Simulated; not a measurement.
# AlSiH2 (quartet): one geometry, many settings at scale of all distances = 1.113

Aim: run AlSiH2 (quartet) at one geometry under a spread of methods and options, and see what each costs and gives.

Computed with an electronic-structure code, Gaussian basis. Level: the settings change from run to run.

17 further runs of the same task are left out: 15 that didn't finish, 2 set aside as unsound or not needed.

### 1 The system

The geometry derives from a PBE0/def2-TZVP stationary point (not a proven minimum). All distances are scaled together.

4 atoms, charge 0, spin multiplicity 4.

Atoms are counted from 1 here; the program's logs count them from 0.

Bond lengths: Si1–Al2 2.681 Å, Al2–H3 1.762 Å, Al2–H4 1.762 Å. Angles: Si1–Al2–H3 117.4°, Si1–Al2–H4 117.4°, H3–Al2–H4 125.2°.

### 2 CCSD(T)/6-31G

in.yaml reads:

```yaml
crystal:
  periodic: [false, false, false]
  atoms:
    - {symbol: Si, position_ang: [0.000000, 0.000000, 1.390502]}
    - {symbol: Al, position_ang: [0.000000, 0.000000, -1.290394]}
    - {symbol: H, position_ang: [0.000000, 1.564288, -2.101382]}
    - {symbol: H, position_ang: [0.000000, -1.564288, -2.101382]}
basis:
  gaussian: {orbitals: 6-31G}
magnetization: {spin_polarized: true, initial_magnetization: 3}
hamiltonian: {xc: {name: PBE0}}
correlation: {method: ccsd_t, electrons: all}
```

The run is started by

```
$ dft run in.yaml --threads 1 --pin off --events-out ev --progress --plain --max-ram 2393MiB
```

The program printed:

```text
Functional definition: PBE0
  name "PBE0"
  cite "Adamo & Barone, J. Chem. Phys. 110, 6158 (1999) doi:10.1063/1.478522"
  cite "Perdew, Burke & Ernzerhof, Phys. Rev. Lett. 77, 3865 (1996) doi:10.1103/PhysRevLett.77.3865"
  parent pbe
  parameter a = 0.25
  parameter kappa = 0.804
  parameter beta = 0.06672455060314922
  exchange = (1 - a)*pbe_x(kappa = kappa, mu = beta*pi^2/3) + a*exact_x
  correlation = pbe_c(beta = beta)
342 factors; integrals over basis functions are off by at most 1.5e-4 eV
mean field evaluation 1: about -14494.8812 eV, gradient 4.9e0 eV
mean field evaluation 2: about -14494.9102 eV, gradient 4.9e0 eV
mean field evaluation 4: about -14495.1935 eV, gradient 8.9e-1 eV
mean field evaluation 8: about -14495.2085 eV, gradient 2.0e-2 eV
mean field evaluation 16: about -14495.2085 eV, gradient 8.9e-6 eV
mean field -14495.20849968 eV, -532.6890871580 hartree, gradient 8.5e-6 eV, S^2 3.751421; 0 other end points of the search recorded, 0 dependent functions left out
reference -14472.02188361 eV, -531.8369947338 hartree; 16, 13 occupied and 14, 17 virtual orbitals, 342 factors
second order -1.90047350 eV of doubles, -0.20996947 eV of singles
cycle   1  -2.46667159 eV  change   -3.6e-1 eV  update   7.0e-2
cycle   2  -2.67775064 eV  change   -2.1e-1 eV  update   2.8e-2
cycle   3  -2.69668008 eV  change   -1.9e-2 eV  update   7.6e-3
cycle   4  -2.69760724 eV  change   -9.3e-4 eV  update   3.1e-3
cycle   5  -2.69795945 eV  change   -3.5e-4 eV  update   1.5e-3
cycle   6  -2.69750566 eV  change    4.5e-4 eV  update   4.9e-4
cycle   7  -2.69753448 eV  change   -2.9e-5 eV  update   1.9e-4
cycle   8  -2.69760272 eV  change   -6.8e-5 eV  update   7.5e-5
cycle   9  -2.69757781 eV  change    2.5e-5 eV  update   3.0e-5
perturbative correction -0.06690589 eV, -0.0024587463 hartree
Total energy: -14474.78636732 eV, -531.9385876363 hartree
```

Run time: 3.3 s. Hardware: 1 thread of Arm Neoverse N1, shared host.

From the report: ⟨S²⟩ of the determinant 3.751 (pure quartet: 3.75); correlation -2.7645 eV; T1 0.015; largest double amplitude 0.06. The orbitals are Kohn-Sham ones, so correlation energy and T1 don't compare with those on Hartree-Fock orbitals.

### 3 MRCISD+Q(relaxed)(3,7)/STO-3G

in.yaml reads:

```yaml
crystal:
  periodic: [false, false, false]
  atoms:
    - {symbol: Si, position_ang: [0.000000, 0.000000, 1.390502]}
    - {symbol: Al, position_ang: [0.000000, 0.000000, -1.290394]}
    - {symbol: H, position_ang: [0.000000, 1.564288, -2.101382]}
    - {symbol: H, position_ang: [0.000000, -1.564288, -2.101382]}
basis:
  gaussian: {orbitals: STO-3G}
magnetization: {spin_polarized: false, initial_magnetization: 3}
hamiltonian: {pseudopotentials: {relativity: scalar}}
correlation: {method: fic_mrcisd_q_relaxed, electrons: valence, active_space: {window: {electrons: 3, orbitals: 7}}}
```

Same command.

The program printed, shortened:

```text
Functional definition: HF
  name "HF"
  cite "Fock, Z. Phys. 61, 126 (1930) doi:10.1007/BF01340294"
  parent pbe
[...]
210 factors; integrals over basis functions are off by at most 3.2e-5 eV
[...]
mean field -14322.66755963 eV, -526.3483245637 hartree, gradient 1.2e-6 eV, S^2 3.750000; 0 other end points of the search recorded, 0 dependent functions left out
reference -14322.66755963 eV, -526.3483245637 hartree; 16, 13 occupied and 4, 7 virtual orbitals, 210 factors
state -14322.71886159 eV, -526.3502098757 hartree
contracted CI cycle   1: correlation 0.00000000 eV, 0.0000000000 hartree, residual 7.04e0 eV
contracted CI cycle   2: correlation -1.74738239 eV, -0.0642151186 hartree, residual 1.83e0 eV
contracted CI cycle   3: correlation -1.85937833 eV, -0.0683308935 hartree, residual 5.13e-1 eV
contracted CI cycle   4: correlation -1.87015949 eV, -0.0687270936 hartree, residual 2.28e-1 eV
contracted CI cycle   5: correlation -1.87215066 eV, -0.0688002677 hartree, residual 1.06e-1 eV
contracted CI cycle   6: correlation -1.87263496 eV, -0.0688180654 hartree, residual 4.25e-2 eV
contracted CI cycle   7: correlation -1.87270115 eV, -0.0688204978 hartree, residual 1.53e-2 eV
contracted CI cycle   8: correlation -1.87270856 eV, -0.0688207700 hartree, residual 5.35e-3 eV
contracted CI cycle   9: correlation -1.87270961 eV, -0.0688208089 hartree, residual 1.79e-3 eV
contracted CI cycle  10: correlation -1.87270974 eV, -0.0688208134 hartree, residual 7.04e-4 eV
state -14322.71886159 eV, -526.3502098757 hartree; corrected -14324.74340537 eV, -526.4246104875 hartree
Total energy: -14324.74340537 eV, -526.4246104875 hartree
Relativity: scalar
```

It took 1.3 s on 1 thread of Arm Neoverse N1, shared host.

From the report: 12 determinants; active occupations 1.00, 1.00, 1.00, 0.00, 0.00, 0.00, 0.00.

### 4 HF/6-31G

in.yaml reads:

```yaml
crystal:
  periodic: [false, false, false]
  atoms:
    - {symbol: Si, position_ang: [0.000000, 0.000000, 1.390502]}
    - {symbol: Al, position_ang: [0.000000, 0.000000, -1.290394]}
    - {symbol: H, position_ang: [0.000000, 1.564288, -2.101382]}
    - {symbol: H, position_ang: [0.000000, -1.564288, -2.101382]}
basis:
  gaussian: {orbitals: 6-31G, fitting: {mean_field: def2-universal-jkfit}}
magnetization: {spin_polarized: true, initial_magnetization: 3}
hamiltonian: {xc: hf}
output: {forces: true, orbitals: {seedname: orbitals}}
```

Same command.

The program printed, shortened:

```text
Functional definition: HF
  name "HF"
  cite "Fock, Z. Phys. 61, 126 (1930) doi:10.1007/BF01340294"
  parent pbe
[...]
292 factors; integrals over basis functions are off by at most 1.1e-1 eV
[...]
mean field -14472.34195075 eV, -531.8487569845 hartree, gradient 2.6e-5 eV, S^2 3.757835; 3 other end points of the search recorded, 0 dependent functions left out
[...]
reference -14472.34195075 eV, -531.8487569845 hartree; 16, 13 occupied and 14, 17 virtual orbitals, 292 factors
Total energy: -14472.34195075 eV, -531.8487569845 hartree
Atom 0 at     0.000000     0.000000     1.390502 Å, force     0.000000     0.000000    -1.109692 eV/Å
Atom 1 at     0.000000     0.000000    -1.290394 Å, force    -0.000000    -0.000000    -0.467362 eV/Å
Atom 2 at     0.000000     1.564288    -2.101382 Å, force    -0.000000    -1.584447     0.788527 eV/Å
Atom 3 at     0.000000    -1.564288    -2.101382 Å, force     0.000000     1.584447     0.788527 eV/Å
Dipole moment:     0.000000    -0.000000    -0.278487 e Å
```

Wall time 0.84 s (1 thread of Arm Neoverse N1, shared host).

From the report: ⟨S²⟩ of the determinant 3.758 (pure quartet: 3.75).

### 5 HF/cc-pVDZ

Edit in.yaml of step 4 so:

```diff
@@ -8,5 +8,6 @@
 basis:
-  gaussian: {orbitals: 6-31G, fitting: {mean_field: def2-universal-jkfit}}
-magnetization: {spin_polarized: true, initial_magnetization: 3}
+  gaussian: {orbitals: cc-pVDZ}
+magnetization: {spin_polarized: false, initial_magnetization: 3}
 hamiltonian: {xc: hf}
+scf: {lower_state_search: off}
 output: {forces: true, orbitals: {seedname: orbitals}}
```

Launched as before.

The program printed, shortened:

```text
Functional definition: HF
  name "HF"
  cite "Fock, Z. Phys. 61, 126 (1930) doi:10.1007/BF01340294"
  parent pbe
[...]
451 factors; integrals over basis functions are off by at most 1.1e-3 eV
[...]
mean field -14473.91699740 eV, -531.9066388812 hartree, gradient 8.6e-6 eV, S^2 3.750000; 0 other end points of the search recorded, 0 dependent functions left out
[...]
reference -14473.91699740 eV, -531.9066388812 hartree; 16, 13 occupied and 30, 33 virtual orbitals, 451 factors
Total energy: -14473.91699740 eV, -531.9066388812 hartree
Atom 0 at     0.000000     0.000000     1.390502 Å, force     0.000000    -0.000000    -1.295840 eV/Å
Atom 1 at     0.000000     0.000000    -1.290394 Å, force    -0.000000    -0.000000    -0.469047 eV/Å
Atom 2 at     0.000000     1.564288    -2.101382 Å, force    -0.000000    -1.760673     0.882444 eV/Å
Atom 3 at     0.000000    -1.564288    -2.101382 Å, force     0.000000     1.760673     0.882444 eV/Å
Dipole moment:     0.000000    -0.000000    -0.230019 e Å
Checks for a lower state left out: stability, starts, cluster_reference, orbital_swaps, neighbouring_geometries, increment
```

Run time: 0.78 s. Hardware: 1 thread of Arm Neoverse N1, shared host.

### 6 All runs side by side

Where basis and cores are those of an earlier FCI/6-31G run (-14474.6323 eV), and the state is the same kind, the miss against it is given.

```csv
level,correlated,functions,energy (eV),from FCI (meV),time
CCSD(T)/6-31G (on PBE0 orbitals),all,30,-14474.7864,,3.3 s
"MRCISD+Q(relaxed)(3,7)/STO-3G (relativity set)",valence,20,-14324.7434,,1.3 s
HF/6-31G,,30,-14472.3420,2290.3,0.84 s
HF/cc-pVDZ,,46,-14473.9170,,0.78 s
```

### 7 Summary of results

| quantity | value |
| --- | --- |
| runs | 4 |
| quickest | HF/cc-pVDZ, 0.78 s |
| slowest | CCSD(T)/6-31G (on PBE0 orbitals), 3.3 s |

Total energies in different bases, with other cores or another treatment of relativity can't be set against each other. CCSD(T)/6-31G (on PBE0 orbitals) took 4 times as long as HF/cc-pVDZ; the jobs differ in more than the method. Hartree-Fock, CASSCF and CASCI lack dynamic correlation by design.
